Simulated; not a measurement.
# PH₃O₂: single points with varied inputs

How do the results and run time of PH₃O₂ respond when the settings are drawn wide?

Program: an electronic-structure code, Gaussian basis. Level of theory: the settings change from run to run. These are calculated values, not measurements.

## 1. The geometry

An earlier PBE0-D4 in a triple-zeta def2 set relaxation fixed the geometry.

6 atoms, charge 0, spin multiplicity 1.

Atoms are counted from 1 here; the program's logs count them from 0.

Bond lengths: O1–P2 1.647 Å, O1–H4 0.961 Å, P2–O3 1.632 Å, P2–H5 1.428 Å, O3–H6 0.963 Å. Angles: P2–O1–H4 110.6°, O1–P2–O3 104.0°, O1–P2–H5 92.5°, O3–P2–H5 98.9°, P2–O3–H6 114.2°.

## 2. revPBE0/def2-TZVPP

This run has charge -1, multiplicity 2, atoms shaken by 0.08 Å, D3(BJ) dispersion, the search for lower states set to full.

in.yaml

```yaml
crystal:
  periodic: [false, false, false]
  atoms:
    - {symbol: O, position_ang: [-0.922178, -0.626691, -0.565393]}
    - {symbol: P, position_ang: [0.324363, 0.565395, -0.417274]}
    - {symbol: O, position_ang: [1.142947, -0.158312, 0.809683]}
    - {symbol: H, position_ang: [-0.805200, -1.248875, -1.303036]}
    - {symbol: H, position_ang: [-0.634453, 1.544453, 0.354578]}
    - {symbol: H, position_ang: [0.780441, -0.273224, 1.363246]}
basis:
  gaussian: {orbitals: def2-TZVPP}
total_charge: -1
magnetization: {spin_polarized: true, initial_magnetization: 1}
hamiltonian: {xc: {name: revPBE0}, dispersion: d3bj}
scf: {lower_state_search: full}
```

Run with:

```console
$ dft run in.yaml --threads 2 --pin off --events-out ev --progress --plain --max-ram 4352MiB
```

Output:

```text
Functional definition: revPBE0
  name "revPBE0"
  cite "Zhang & Yang, Phys. Rev. Lett. 80, 890 (1998) doi:10.1103/PhysRevLett.80.890"
  cite "Adamo & Barone, J. Chem. Phys. 110, 6158 (1999) doi:10.1063/1.478522"
  cite "Perdew, Burke & Ernzerhof, Phys. Rev. Lett. 77, 3865 (1996) doi:10.1103/PhysRevLett.77.3865"
  parameter a = 0.25
  parameter kappa = 1.245
  parameter beta = 0.06672455060314922
  exchange = (1 - a)*pbe_x(kappa = kappa, mu = beta*pi^2/3) + a*exact_x
  correlation = pbe_c(beta = beta)
779 factors; their error is unknown
mean field evaluation 1: about -13422.1604 eV, gradient 2.7e1 eV
mean field evaluation 2: about -13420.6518 eV, gradient 3.4e1 eV
mean field evaluation 4: about -13424.3079 eV, gradient 1.4e0 eV
mean field evaluation 8: about -13424.3202 eV, gradient 1.2e-1 eV
mean field evaluation 16: about -13424.3362 eV, gradient 1.5e-3 eV
mean field evaluation 32: about -13424.3246 eV, gradient 1.3e0 eV
mean field evaluation 64: about -13424.1068 eV, gradient 5.1e0 eV
mean field evaluation 96: about -13424.2567 eV, gradient 1.7e0 eV
mean field evaluation 128: about -13424.3109 eV, gradient 3.7e-1 eV
mean field evaluation 160: about -13424.3215 eV, gradient 1.2e-1 eV
mean field evaluation 192: about -13424.3361 eV, gradient 5.0e-2 eV
mean field evaluation 224: about -13424.3361 eV, gradient 2.7e-3 eV
mean field -13424.33614702 eV, -493.3352540611 hartree, gradient 1.2e-5 eV, S^2 0.754847; 11 other end points of the search recorded, 0 dependent functions left out
reference -13424.33618269 eV, -493.3352553720 hartree; 18, 17 occupied and 128, 129 virtual orbitals, 779 factors
Total energy: -13424.53100761 eV, -493.3424150558 hartree
```

It took 15 s on 2 threads of AMD EPYC 7B13, shared host.

⟨S²⟩ 0.755.

## 3. PBE-QIDH/6-31G*

Options: density fitting with def2-universal-jkfit, high accuracy.

in.yaml

```yaml
crystal:
  periodic: [false, false, false]
  atoms:
    - {symbol: O, position_ang: [-0.973816, -0.501272, -0.624058]}
    - {symbol: P, position_ang: [0.322494, 0.508484, -0.512754]}
    - {symbol: O, position_ang: [1.222998, -0.134293, 0.686309]}
    - {symbol: H, position_ang: [-0.859354, -1.118614, -1.351548]}
    - {symbol: H, position_ang: [-0.409664, 1.467664, 0.250452]}
    - {symbol: H, position_ang: [0.739342, -0.286070, 1.505400]}
basis:
  gaussian: {orbitals: "6-31G*", fitting: {mean_field: def2-universal-jkfit}}
hamiltonian: {xc: {name: PBE-QIDH}}
accuracy: high
output: {forces: true}
```

Same command.

Output, shortened:

```text
Functional definition: PBE-QIDH
  name "PBE-QIDH"
  cite "Brémond, Sancho-García, Pérez-Jiménez & Adamo, J. Chem. Phys. 141, 031101 (2014) doi:10.1063/1.4890314"
  cite "Perdew, Burke & Ernzerhof, Phys. Rev. Lett. 77, 3865 (1996) doi:10.1103/PhysRevLett.77.3865"
[...]
336 factors; integrals over basis functions are off by at most 8.6e-2 eV
[...]
mean field -13414.14081382 eV, -492.9605824765 hartree, gradient 2.0e-8 eV, S^2 0.000000; 0 other end points of the search recorded, 0 dependent functions left out
7 core orbitals not correlated: weight in the atoms' cores, before any rotation towards them, 1.000 or more for the frozen orbitals, at most 0.000 for the correlated occupied ones
reference -13414.14081450 eV, -492.9605825015 hartree; 10, 10 occupied and 38, 38 virtual orbitals, 336 factors
second order -14.30101915 eV of doubles, -0.00000000 eV of singles
[...]
Total energy: -13418.90782088 eV, -493.1357667549 hartree
Atom 0 at    -0.973816    -0.501272    -0.624058 Å, force    -0.276937    -0.134575     0.027312 eV/Å
Atom 1 at     0.322494     0.508484    -0.512754 Å, force    -0.154328     0.463158     0.020651 eV/Å
Atom 2 at     1.222998    -0.134293     0.686309 Å, force     0.305515    -0.126362     0.161495 eV/Å
Atom 3 at    -0.859354    -1.118614    -1.351548 Å, force     0.040894    -0.045349    -0.067733 eV/Å
Atom 4 at    -0.409664     1.467664     0.250452 Å, force     0.150796    -0.143507    -0.186133 eV/Å
Atom 5 at     0.739342    -0.286070     1.505400 Å, force    -0.065942    -0.013364     0.044407 eV/Å
Dipole moment:    -0.180820    -0.129485     0.053942 e Å
```

It took 3.2 s on 2 threads of AMD EPYC 7B13, shared host.

Largest force 0.489 eV/Å, dipole 1.10 D.

## 4. revPBE/def2-mTZVPP

This run has D3(BJ) with three-body dispersion, the search for lower states set to light.

in.yaml: that of step 3 with these lines changed.

```diff
@@ -10,5 +10,4 @@
 basis:
-  gaussian: {orbitals: "6-31G*", fitting: {mean_field: def2-universal-jkfit}}
-hamiltonian: {xc: {name: PBE-QIDH}}
-accuracy: high
-output: {forces: true}
+  gaussian: {orbitals: def2-mTZVPP}
+hamiltonian: {xc: {name: revPBE}, dispersion: d3bjatm}
+scf: {lower_state_search: light}
```

Launched as before.

Output:

```text
Functional definition: revPBE
  name "revPBE"
  cite "Zhang & Yang, Phys. Rev. Lett. 80, 890 (1998) doi:10.1103/PhysRevLett.80.890"
  cite "Perdew, Burke & Ernzerhof, Phys. Rev. Lett. 77, 3865 (1996) doi:10.1103/PhysRevLett.77.3865"
  parameter kappa = 1.245
  parameter beta = 0.06672455060314922
  exchange = pbe_x(kappa = kappa, mu = beta*pi^2/3)
  correlation = pbe_c(beta = beta)
723 factors; their error is unknown
mean field evaluation 1: about -13422.5565 eV, gradient 7.4e1 eV
mean field evaluation 2: about -13384.5340 eV, gradient 1.6e2 eV
mean field evaluation 4: about -13430.9583 eV, gradient 8.7e0 eV
mean field evaluation 8: about -13431.1232 eV, gradient 1.1e-1 eV
mean field evaluation 16: about -13431.1172 eV, gradient 4.5e-5 eV
mean field -13431.11722075 eV, -493.5844539243 hartree, gradient 4.5e-5 eV, S^2 0.000000; 0 other end points of the search recorded, 0 dependent functions left out
reference -13431.11725239 eV, -493.5844550870 hartree; 17, 17 occupied and 73, 73 virtual orbitals, 723 factors
Total energy: -13431.34369544 eV, -493.5927767156 hartree
```

Run time: 0.5 s. Hardware: 2 threads of AMD EPYC 7B13, shared host.

## 5. CCSD/6-31G

This run has density fitting with def2-universal-jkfit, a grid of angular degree 11, correlated electrons set to all.

in.yaml: that of step 4 with these lines changed.

```diff
@@ -10,4 +10,4 @@
 basis:
-  gaussian: {orbitals: def2-mTZVPP}
-hamiltonian: {xc: {name: revPBE}, dispersion: d3bjatm}
-scf: {lower_state_search: light}
+  gaussian: {orbitals: 6-31G, fitting: {mean_field: def2-universal-jkfit}, final_grid: {core_spheres: 5, valence_spheres: 4, degree: 11}}
+hamiltonian: {xc: {name: HF}}
+correlation: {method: ccsd, electrons: all}
```

Same command.

Output, shortened:

```text
Functional definition: HF
  name "HF"
  cite "Fock, Z. Phys. 61, 126 (1930) doi:10.1007/BF01340294"
  parent pbe
[...]
336 factors; integrals over basis functions are off by at most 8.6e-2 eV
[...]
mean field -13389.77690875 eV, -492.0652254797 hartree, gradient 2.8e-6 eV, S^2 0.000000; 0 other end points of the search recorded, 0 dependent functions left out
reference -13389.77690875 eV, -492.0652254797 hartree; 17, 17 occupied and 20, 20 virtual orbitals, 336 factors
second order -8.46610555 eV of doubles, -0.00000000 eV of singles
cycle   1  -8.48923358 eV  change   -2.3e-2 eV  update   8.3e-2
[...]
cycle   9  -8.86149997 eV  change   -2.1e-5 eV  update   1.2e-5
Total energy: -13398.63840871 eV, -492.3908795968 hartree
```

Wall time 0.35 s (2 threads of AMD EPYC 7B13, shared host).

T1 0.010.

## 6. B97M-V/def2-TZVPD

This run has atoms shaken by 0.03 Å, density fitting with def2-universal-jkfit.

in.yaml

```yaml
crystal:
  periodic: [false, false, false]
  atoms:
    - {symbol: O, position_ang: [-0.964108, -0.514159, -0.619604]}
    - {symbol: P, position_ang: [0.355861, 0.477070, -0.502037]}
    - {symbol: O, position_ang: [1.213149, -0.121446, 0.731254]}
    - {symbol: H, position_ang: [-0.861218, -1.107812, -1.370997]}
    - {symbol: H, position_ang: [-0.411879, 1.469743, 0.247930]}
    - {symbol: H, position_ang: [0.751152, -0.278901, 1.524749]}
basis:
  gaussian: {orbitals: def2-TZVPD, fitting: {mean_field: def2-universal-jkfit}}
hamiltonian: {xc: {name: B97M-V}}
```

Launched as before.

Output, shortened:

```text
Functional definition: B97M-V
  name "B97M-V"
  cite "Mardirossian & Head-Gordon, J. Chem. Phys. 142, 074111 (2015) doi:10.1063/1.4907719"
  cite "Becke, J. Chem. Phys. 107, 8554 (1997) doi:10.1063/1.475007"
  cite "Vydrov & Van Voorhis, J. Chem. Phys. 133, 244103 (2010) doi:10.1063/1.3521275"
  # Of w^i u^j: cxij and so on, Table III.
[...]
  gx(w, u) = cx00 + cx01*u + cx02*u^2 + (cx10 + cx11*u)*w
  gss(w, u) = css00 + css02*u^2 + css10*w + (css32*w^3 + css42*w^4)*u^2
  gos(w, u) = cos00 + cos01*u + cos03*u^3 + cos10*w + cos32*w^3*u^2
[...]
      + integral(e_c_pw_mod_opposite_spin*gos(b97_w_opposite, b97_u_opposite)) + vv10(b, c)
336 factors; integrals over basis functions are off by at most 8.8e-1 eV
[...]
mean field -13431.03203430 eV, -493.5813233801 hartree, gradient 1.8e-5 eV, S^2 0.000000; 0 other end points of the search recorded, 0 dependent functions left out
reference -13431.03210286 eV, -493.5813258997 hartree; 17, 17 occupied and 133, 133 virtual orbitals, 336 factors
Total energy: -13431.03210286 eV, -493.5813258997 hartree
```

It took 3 s on 2 threads of AMD EPYC 7B13, shared host.

## 7. r2SCANh/def2-mTZVPP

This run has a point charge of 0.50 e beside it, D3(BJ) dispersion, high accuracy, the search for lower states set to off.

in.yaml

```yaml
crystal:
  periodic: [false, false, false]
  atoms:
    - {symbol: O, position_ang: [-0.973816, -0.501272, -0.624058]}
    - {symbol: P, position_ang: [0.322494, 0.508484, -0.512754]}
    - {symbol: O, position_ang: [1.222998, -0.134293, 0.686309]}
    - {symbol: H, position_ang: [-0.859354, -1.118614, -1.351548]}
    - {symbol: H, position_ang: [-0.409664, 1.467664, 0.250452]}
    - {symbol: H, position_ang: [0.739342, -0.286070, 1.505400]}
basis:
  gaussian: {orbitals: def2-mTZVPP, point_charges: [{charge: 0.50, position_ang: [5.365, 0.956, -0.438]}]}
hamiltonian: {xc: {name: r2SCANh}, dispersion: d3bj}
accuracy: high
scf: {lower_state_search: off}
```

Same command.

Output, shortened:

```text
Warning: the engine holds no damping parameters fitted to this dispersion correction and functional, so the run takes those fitted to r2scanh beside the three-body term, which d3bj leaves out (hamiltonian.dispersion, under Limitations)
Functional definition: r2SCANh
  name "r2SCANh"
  cite "Bursch, Neugebauer, Ehlert & Grimme, J. Chem. Phys. 156, 134105 (2022) doi:10.1063/5.0086040"
  cite "Furness, Kaplan, Ning, Perdew & Sun, J. Phys. Chem. Lett. 11, 8208 (2020) doi:10.1021/acs.jpclett.0c02405"
  cite "Furness, Kaplan, Ning, Perdew & Sun, J. Phys. Chem. Lett. 11, 9248 (2020) doi:10.1021/acs.jpclett.0c03077"
  parent r2scan
[...]
1748 factors; integrals over basis functions are off by at most 3.5e-9 eV
[...]
mean field -13431.32143220 eV, -493.5919585569 hartree, gradient 5.1e-8 eV, S^2 0.000000; 0 other end points of the search recorded, 0 dependent functions left out
reference -13431.32143267 eV, -493.5919585740 hartree; 17, 17 occupied and 73, 73 virtual orbitals, 1748 factors
Total energy: -13431.34384645 eV, -493.5927822653 hartree
Checks for a lower state left out: stability, starts, cluster_reference, orbital_swaps, neighbouring_geometries, increment
```

It took 2.6 s on 2 threads of AMD EPYC 7B13, shared host.

## 8. RPBE/STO-3G

in.yaml: that of step 7 with these lines changed.

```diff
@@ -10,5 +10,3 @@
 basis:
-  gaussian: {orbitals: def2-mTZVPP, point_charges: [{charge: 0.50, position_ang: [5.365, 0.956, -0.438]}]}
-hamiltonian: {xc: {name: r2SCANh}, dispersion: d3bj}
-accuracy: high
-scf: {lower_state_search: off}
+  gaussian: {orbitals: STO-3G}
+hamiltonian: {xc: {name: RPBE}}
```

The command is unchanged.

Output:

```text
Functional definition: RPBE
  name "RPBE"
  cite "Hammer, Hansen & Nørskov, Phys. Rev. B 59, 7413 (1999) doi:10.1103/PhysRevB.59.7413"
  cite "Perdew, Burke & Ernzerhof, Phys. Rev. Lett. 77, 3865 (1996) doi:10.1103/PhysRevLett.77.3865"
  parameter kappa = 0.804
  parameter beta = 0.06672455060314922
  exchange = rpbe_x(kappa = kappa, mu = beta*pi^2/3)
  correlation = pbe_c(beta = beta)
280 factors; integrals over basis functions are off by at most 2.5e-5 eV
mean field evaluation 1: about -13264.9791 eV, gradient 2.5e1 eV
mean field evaluation 2: about -13263.2537 eV, gradient 3.5e1 eV
mean field evaluation 4: about -13267.0532 eV, gradient 1.5e0 eV
mean field evaluation 8: about -13267.0326 eV, gradient 1.6e-2 eV
mean field -13267.03262016 eV, -487.5544560731 hartree, gradient 4.9e-5 eV, S^2 0.000000; 0 other end points of the search recorded, 0 dependent functions left out
reference -13267.03263767 eV, -487.5544567167 hartree; 17, 17 occupied and 5, 5 virtual orbitals, 280 factors
Total energy: -13267.03263767 eV, -487.5544567167 hartree
```

It took 0.25 s on 2 threads of AMD EPYC 7B13, shared host.

## 9. B97M-V/cc-pVTZ-DK

This run has charge +1, multiplicity 2, atoms shaken by 0.08 Å.

in.yaml

```yaml
crystal:
  periodic: [false, false, false]
  atoms:
    - {symbol: O, position_ang: [-0.981856, -0.452818, -0.685601]}
    - {symbol: P, position_ang: [0.378589, 0.539393, -0.707838]}
    - {symbol: O, position_ang: [1.252886, -0.179018, 0.866820]}
    - {symbol: H, position_ang: [-1.018157, -1.203462, -1.350182]}
    - {symbol: H, position_ang: [-0.292668, 1.362129, 0.204925]}
    - {symbol: H, position_ang: [0.747379, -0.259385, 1.359012]}
basis:
  gaussian: {orbitals: cc-pVTZ-DK}
total_charge: 1
magnetization: {spin_polarized: true, initial_magnetization: 1}
hamiltonian: {xc: {name: B97M-V}}
```

The command is unchanged.

Output, shortened:

```text
Functional definition: B97M-V
  name "B97M-V"
  cite "Mardirossian & Head-Gordon, J. Chem. Phys. 142, 074111 (2015) doi:10.1063/1.4907719"
  cite "Becke, J. Chem. Phys. 107, 8554 (1997) doi:10.1063/1.475007"
  cite "Vydrov & Van Voorhis, J. Chem. Phys. 133, 244103 (2010) doi:10.1063/1.3521275"
  # Of w^i u^j: cxij and so on, Table III.
[...]
  gx(w, u) = cx00 + cx01*u + cx02*u^2 + (cx10 + cx11*u)*w
  gss(w, u) = css00 + css02*u^2 + css10*w + (css32*w^3 + css42*w^4)*u^2
  gos(w, u) = cos00 + cos01*u + cos03*u^3 + cos10*w + cos32*w^3*u^2
[...]
      + integral(e_c_pw_mod_opposite_spin*gos(b97_w_opposite, b97_u_opposite)) + vv10(b, c)
784 factors; their error is unknown
[...]
mean field -13441.26355632 eV, -493.9573248790 hartree, gradient 1.8e-5 eV, S^2 0.756310; 6 other end points of the search recorded, 0 dependent functions left out
reference -13441.26359567 eV, -493.9573263250 hartree; 17, 16 occupied and 119, 120 virtual orbitals, 784 factors
Total energy: -13441.26359567 eV, -493.9573263250 hartree
Relativity: scalar
```

Wall time 21 s (2 threads of AMD EPYC 7B13, shared host).

⟨S²⟩ 0.756.

## 10. BHLYP/def2-mTZVPP

Options: multiplicity 3, restricted open-shell orbitals, atoms shaken by 0.03 Å, a point charge of 2.00 e beside it, D3(BJ) with three-body dispersion, the search for lower states set to light.

in.yaml

```yaml
crystal:
  periodic: [false, false, false]
  atoms:
    - {symbol: O, position_ang: [-0.910908, -0.488792, -0.632613]}
    - {symbol: P, position_ang: [0.363445, 0.449594, -0.551016]}
    - {symbol: O, position_ang: [1.246093, -0.155885, 0.650621]}
    - {symbol: H, position_ang: [-0.880786, -1.157795, -1.317385]}
    - {symbol: H, position_ang: [-0.400278, 1.520560, 0.252807]}
    - {symbol: H, position_ang: [0.712404, -0.267844, 1.517250]}
basis:
  gaussian: {orbitals: def2-mTZVPP, point_charges: [{charge: 2.00, position_ang: [5.015, -0.405, -0.038]}]}
magnetization: {spin_polarized: false, initial_magnetization: 2}
hamiltonian: {xc: {name: BHLYP}, dispersion: d3bjatm}
scf: {lower_state_search: light}
output: {forces: true}
```

The command is unchanged.

Output, shortened:

```text
Functional definition: BHLYP
  name "BHLYP"
  cite "Becke, J. Chem. Phys. 98, 1372 (1993) doi:10.1063/1.464304"
  cite "Becke, Phys. Rev. A 38, 3098 (1988) doi:10.1103/PhysRevA.38.3098"
  cite "Lee, Yang & Parr, Phys. Rev. B 37, 785 (1988) doi:10.1103/PhysRevB.37.785"
[...]
801 factors; their error is unknown
[...]
mean field -13427.69152710 eV, -493.4585620048 hartree, gradient 1.4e-5 eV, S^2 2.000000; 2 other end points of the search recorded, 0 dependent functions left out
[...]
reference -13427.69165609 eV, -493.4585667452 hartree; 18, 16 occupied and 72, 74 virtual orbitals, 801 factors
Total energy: -13427.80978011 eV, -493.4629077226 hartree
Atom 0 at    -0.910908    -0.488792    -0.632613 Å, force    -0.489430     0.238595    -0.894419 eV/Å
Atom 1 at     0.363445     0.449594    -0.551016 Å, force    -0.616196     0.369360    -0.522798 eV/Å
Atom 2 at     1.246093    -0.155885     0.650621 Å, force     0.619539    -0.217190     2.488224 eV/Å
Atom 3 at    -0.880786    -1.157795    -1.317385 Å, force    -0.176303    -0.338806     0.066289 eV/Å
Atom 4 at    -0.400278     1.520560     0.252807 Å, force     0.315593    -0.601618     0.344002 eV/Å
Atom 5 at     0.712404    -0.267844     1.517250 Å, force     0.953380     0.558292    -1.564952 eV/Å
Dipole moment:    -0.659116    -0.051330    -0.084268 e Å
```

Run time: 2.4 s. Hardware: 2 threads of AMD EPYC 7B13, shared host.

Largest force 2.573 eV/Å, dipole 3.20 D.

## 11. The runs in one table

```csv
level,charge,multiplicity,geometry,functions,energy (eV),time
revPBE0/def2-TZVPP,-1,2,shaken,146,-13424.531,15 s
PBE-QIDH/6-31G*,0,1,relaxed,55,-13418.908,3.2 s
revPBE/def2-mTZVPP,0,1,relaxed,90,-13431.344,0.5 s
CCSD/6-31G,0,1,relaxed,37,-13398.638,0.35 s
B97M-V/def2-TZVPD,0,1,shaken,150,-13431.032,3 s
r2SCANh/def2-mTZVPP,0,1,"relaxed, point charge",90,-13431.344,2.6 s
RPBE/STO-3G,0,1,relaxed,22,-13267.033,0.25 s
B97M-V/cc-pVTZ-DK,1,2,shaken,136,-13441.264,21 s
BHLYP/def2-mTZVPP,0,3,"shaken, point charge",90,-13427.810,2.4 s
```

## 12. Outcome

| quantity | value |
| --- | --- |
| runs | 9 |
| quickest | RPBE/STO-3G, 0.25 s |
| slowest | B97M-V/cc-pVTZ-DK, 21 s |
| spread of total energies, same state and geometry | 164.3 eV |

What this shows: B97M-V/cc-pVTZ-DK took 82 times as long as RPBE/STO-3G. The jobs differ in tasks and options as well as level. The totals spread over 164 eV; they can't be compared across methods or bases. At the PBE0-D4/def2-TZVP geometry and in the same state, runs without warnings or point charges leave forces up to 0.49 eV/Å (PBE-QIDH/6-31G*).
